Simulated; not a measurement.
Results of rVV10 (PAW) for chalcopyrite AgGaS2.

Numerical settings: plane-wave cutoff 520 eV, 8×8×8 k mesh, Fermi–Dirac smearing 0.01 eV, no spin polarisation, scalar-relativistic PAW data made under PBE.

Equation-of-state points:

```csv
V (Å³/atom),E − E_lowest (meV/atom)
21.421,7.55
21.867,1.83
22.313,0.00
22.760,1.65
23.206,6.41
```

**Question.** Estimate the bulk modulus and its pressure derivative from these points.

**Answer.** V0 = 22.317 Å³/atom, B0 = 62.3 GPa, B′ = 4.7 (fit to the energies at full precision).

Shape and atoms are relaxed at each volume.

Measured, for comparison: bulk modulus 67 GPa (temperature not stated, not corrected to a static lattice, our sources range from 60.0 to 72.2; as tabulated in Toher et al. (2017), arXiv:1611.05714). Computed (rounded) less measured: bulk modulus not scored (sources differ).

Note: the bulk modulus comes from volumes at which shape and atoms were relaxed.

Computed values are for the static lattice.

Cost on a shared machine: roughly 30 core-minutes.
